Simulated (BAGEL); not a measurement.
# S2O (Disulfur monoxide): B3LYP/def2-TZVP (density fitting with cc-pvqz-jkfit)

What is the energy change on altering one bond length of S2O (Disulfur monoxide) at B3LYP/def2-TZVP (density fitting with cc-pvqz-jkfit)? 

Program for the calculation: BAGEL 1.2.2.

2 further runs of the same task are left out: 2 that didn't finish. Runs told in other sessions of the task aren't counted.

**Measured values to compare with.**

NIST CCCBDB quotes, for the gas: dipole moment 1.47 D.

The runs below are set against these values where they give the same quantity.

### Step 1. The system as given

S2O: 3 atoms, total charge 0, spin state singlet. SMILES: `O=S=S`. The shape is that of a PBE0-D4/def2-TZVP optimisation.

Bond lengths: O1–S2 1.453 Å, S2–S3 1.880 Å. Angles: O1–S2–S3 117.8°.

### Step 2. A single-point energy at B3LYP/def2-TZVP (density fitting with cc-pvqz-jkfit)

File dft.json:

```json
{ "bagel" : [

{
  "title" : "molecule",
  "basis" : "def2-tzvp.json",
  "df_basis" : "cc-pvqz-jkfit",
  "angstrom" : true,
  "geometry" : [
    { "atom" : "O", "xyz" : [       0.451630,       1.204020,       0.493170 ] },
    { "atom" : "S", "xyz" : [       0.529120,      -0.205510,       0.148940 ] },
    { "atom" : "S", "xyz" : [      -0.980740,      -0.998510,      -0.642110 ] }
  ]
},

{
  "title" : "ks",
  "xc_func" : "b3lyp"
},

{
  "title" : "print",
  "file" : "orbitals.molden",
  "orbitals" : true
}

]}
```

The basis set def2-TZVP is read from a file made from the Basis Set Exchange's data (not shown).

On the command line:

```console
$ BAGEL_NUM_THREADS=1 BAGEL dft.json > dft.out
```

The log of the run:

```text
* using 1 threads per process

  ===============================================================
  ===============================================================

  *** Geometry ***

  { "atom" : "O", "xyz" : [      0.853457,      2.275268,      0.931956 ] },
  { "atom" : "S", "xyz" : [      0.999892,     -0.388358,      0.281456 ] },
  { "atom" : "S", "xyz" : [     -1.853330,     -1.886910,     -1.213412 ] },

  Number of auxiliary basis functions:      402

  Since a DF basis is specified, we compute 2- and 3-index integrals:
    o Being stored without compression. Storage requirement is 0.035 GB

  Number of basis functions:      105
  Number of electrons      :       40

    * METHOD: MOLECULE                             0.18

  *** Kohn-Sham DFT ***

    * Removing 4083 points whose weight is below 1.00e-10
    * Grid points: 40635

  === Nuclear Repulsion ===
   142.3417242412

       - DIIS with orbital gradients will be used.

  === KS iteration (b3lyp / def2-tzvp.json) ===
      0       -766.09698307          0.25789805           0.20
      1       -649.10866219          0.76039941           0.20
      2       -809.80933161          0.20750463           0.20
      3       -827.41511914          0.26203886           0.20
      4       -865.83484875          0.10601556           0.19
      5       -866.55924762          0.08342924           0.19
      6       -870.91730725          0.03668316           0.20
      7       -871.41519943          0.02179024           0.21
      8       -871.66244536          0.00627830           0.19
      9       -871.67394854          0.00316138           0.19
     10       -871.67707035          0.00098221           0.19
     11       -871.67760681          0.00010230           0.19
     12       -871.67761102          0.00002990           0.19
     13       -871.67761139          0.00001223           0.19
     14       -871.67761146          0.00000361           0.19
     15       -871.67761146          0.00000177           0.19
     16       -871.67761146          0.00000077           0.19
     17       -871.67761146          0.00000057           0.19
     18       -871.67761146          0.00000007           0.19
     19       -871.67761146          0.00000002           0.19
     20       -871.67761146          0.00000001           0.19
    * SCF iteration converged.

    * Permanent dipole moment:
           (   -0.157748,     0.577622,     0.092613) a.u.

    * METHOD: KS                                   4.24

    * METHOD: PRINT                                0.03

  ===============================================================
```

Run time: 4.8 s. Hardware: 1 thread of Arm Neoverse V1, shared host; peak memory 0.24 GiB.

### Step 3. The distorted shape

File calc.json:

```json
{ "bagel" : [

{
  "title" : "molecule",
  "basis" : "def2-tzvp.json",
  "df_basis" : "cc-pvqz-jkfit",
  "angstrom" : true,
  "geometry" : [
    { "atom" : "O", "xyz" : [       0.412887,       1.908753,       0.665277 ] },
    { "atom" : "S", "xyz" : [       0.529120,      -0.205510,       0.148940 ] },
    { "atom" : "S", "xyz" : [      -0.980740,      -0.998510,      -0.642110 ] }
  ]
},

{
  "title" : "ks",
  "xc_func" : "b3lyp"
},

{
  "title" : "print",
  "file" : "orbitals.molden",
  "orbitals" : true
}

]}
```

The basis set def2-TZVP is read from a file made from the Basis Set Exchange's data (not shown).

On the command line:

```console
$ BAGEL_NUM_THREADS=1 BAGEL calc.json > calc.out
```

The log of the run:

```text
* using 1 threads per process

  ===============================================================
  ===============================================================

  *** Geometry ***

  { "atom" : "O", "xyz" : [      0.780243,      3.607020,      1.257191 ] },
  { "atom" : "S", "xyz" : [      0.999892,     -0.388358,      0.281456 ] },
  { "atom" : "S", "xyz" : [     -1.853330,     -1.886910,     -1.213412 ] },

  Number of auxiliary basis functions:      402

  Since a DF basis is specified, we compute 2- and 3-index integrals:
    o Being stored without compression. Storage requirement is 0.035 GB

  Number of basis functions:      105
  Number of electrons      :       40

    * METHOD: MOLECULE                             0.18

  *** Kohn-Sham DFT ***

    * Removing 3487 points whose weight is below 1.00e-10
    * Grid points: 41231

  === Nuclear Repulsion ===
   122.6068377662

       - DIIS with orbital gradients will be used.

  === KS iteration (b3lyp / def2-tzvp.json) ===
      0       -761.29414863          0.21504900           0.21
      1       -534.09957394          0.46901134           0.21
      2       -722.52225659          0.21907873           0.19
      3       -840.44302841          0.18161506           0.20
      4       -868.52191722          0.05955257           0.21
      5       -864.05309391          0.09599576           0.20
      6       -868.75493941          0.05821166           0.20
      7       -869.21058066          0.05622091           0.20
      8       -869.83276334          0.04866166           0.20
      9       -870.94390779          0.02765688           0.20
     10       -871.52468266          0.00354525           0.20
     11       -871.52052718          0.00484808           0.19
     12       -871.52072323          0.00487670           0.20
     13       -871.51376024          0.00608136           0.20
     14       -871.52427378          0.00401324           0.19
     15       -871.53175595          0.00122989           0.20
     16       -871.53241010          0.00043184           0.19
     17       -871.53248982          0.00016716           0.19
     18       -871.53250469          0.00001623           0.19
     19       -871.53250474          0.00001738           0.19
     20       -871.53250492          0.00000637           0.19
     21       -871.53250495          0.00000306           0.19
     22       -871.53250496          0.00000057           0.20
     23       -871.53250497          0.00000043           0.19
     24       -871.53250497          0.00000016           0.20
     25       -871.53250497          0.00000017           0.20
     26       -871.53250497          0.00000009           0.19
     27       -871.53250497          0.00000007           0.19
     28       -871.53250497          0.00000004           0.21
     29       -871.53250497          0.00000003           0.20
     30       -871.53250497          0.00000001           0.19
    * SCF iteration converged.

    * Permanent dipole moment:
           (    0.171342,     1.500114,     0.463956) a.u.

    * METHOD: KS                                   6.33

    * METHOD: PRINT                                0.03

  ===============================================================
```

It took 6.9 s on 1 thread of Arm Neoverse V1, shared host; peak memory 0.24 GiB.

### Step 4. Results

Level: B3LYP/def2-TZVP (density fitting with cc-pvqz-jkfit).

```
                                                         quantity          value
                                        first shape: total energy  -871.67761 Eh
                                       first shape: dipole moment         1.54 D
                                         first shape: HOMO energy       -7.87 eV
                                         first shape: LUMO energy       -4.09 eV
                                       first shape: HOMO–LUMO gap        3.78 eV
                                    distorted shape: total energy  -871.53250 Eh
                                   distorted shape: dipole moment         4.01 D
                                     distorted shape: HOMO energy       -7.69 eV
                                     distorted shape: LUMO energy       -5.55 eV
                                   distorted shape: HOMO–LUMO gap        2.14 eV
energy change with the O1–S2 bond stretched from 1.453 to 2.180 Å       3.949 eV
```

**Reading.** With the O1–S2 bond stretched from 1.453 to 2.180 Å the energy rises by 3.95 eV (91 kcal/mol). The first shape isn't relaxed at this level, so the change isn't measured from a minimum. A restricted reference can't describe the breaking bond well at this length. Experiment gives 1.47 D for the dipole moment (NIST CCCBDB), so the computed value is 0.07 D (5 %) too high.
